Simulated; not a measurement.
# Formation enthalpy of some layered and molecular crystals

Method: HSE06 (PAW). References are measured values at room or unstated temperature, uncorrected, so that the deviations hold thermal and zero-point effects besides the level's error.

Values in eV/atom.

```csv
solid,reference,HSE06,deviation (eV/atom)
1T (CdI2-type) FeI₂,-0.361,-0.400,-0.039
tetradymite Bi₂Se₃,-0.291†,-0.388,-0.097
1T (CdI2-type) MgI₂,-1.268,-1.209,+0.059
1T (CdI2-type) PbI₂,-0.606,-0.739,-0.133
tetradymite Bi₂Te₃,-0.163†,-0.257,-0.094
litharge PbO,-1.137,-1.052,+0.085
1T (CdI2-type) SnSe₂,-0.43,-0.431,-0.001
```

Over these 7 solids the mean deviation is -0.031 eV/atom, the mean absolute deviation 0.073 eV/atom (median 0.085 eV/atom), and the worst case 1T (CdI2-type) PbI2 at -0.133 eV/atom; the value is below the reference in 5 of 7 cases.

Spin–orbit coupling is left out, also for the solids with elements from indium on (1T (CdI2-type) FeI2, tetradymite Bi2Se3, 1T (CdI2-type) MgI2, 1T (CdI2-type) PbI2, tetradymite Bi2Te3, litharge PbO, 1T (CdI2-type) SnSe2); its size isn't shown.

† marks references with one source in our tables, § those from which another value on file, of any temperature, differs by over 15 %.

Differences are worked out from the printed values.

The solid named is at each level's own relaxed cell; a reference phase can be a single point on another level's cell. Caveats: exact exchange on metals is sensitive to the k mesh and can open a false gap, which concerns the elemental reference phases Fe, Mg, Pb, Sn and the semimetal Bi, not the compounds themselves; the cell comes from a level without a dispersion term, which matters for the spacing of layers, chains or molecules (1T (CdI2-type) FeI2, tetradymite Bi2Se3, 1T (CdI2-type) MgI2, 1T (CdI2-type) PbI2, tetradymite Bi2Te3, litharge PbO and 1 more); the magnetic order was assumed, not searched for or taken from measurement (1T (CdI2-type) FeI2). The program's density-functional and Hartree–Fock values are scalar-relativistic unless marked +SOC, with PAW data made under PBE.

Density-functional runs with spin start from parallel moments for 1T (CdI2-type) FeI2.

Not in this set, of the layered and molecular crystals with a reference value in our tables and a result at some level: 10 for no value at HSE06 (not run, a failed fit, an unstable or unbound cell, or a value held back for tests); 5 for a run that failed a test (HSE06); 2 for a reference of another kind, counted apart; 1 for a doubt noted on the run at HSE06; 1 for sources at odds. These can be a level's worst cases. At least 3 more with a reference value are held back for tests.

References as tabulated in Wang et al. (2021), doi:10.1038/s41598-021-94550-5; NASA TM-4513; Friedrich et al. (2018), arXiv:1811.08952; Zhang et al. (2018), doi:10.1038/s41524-018-0065-z.
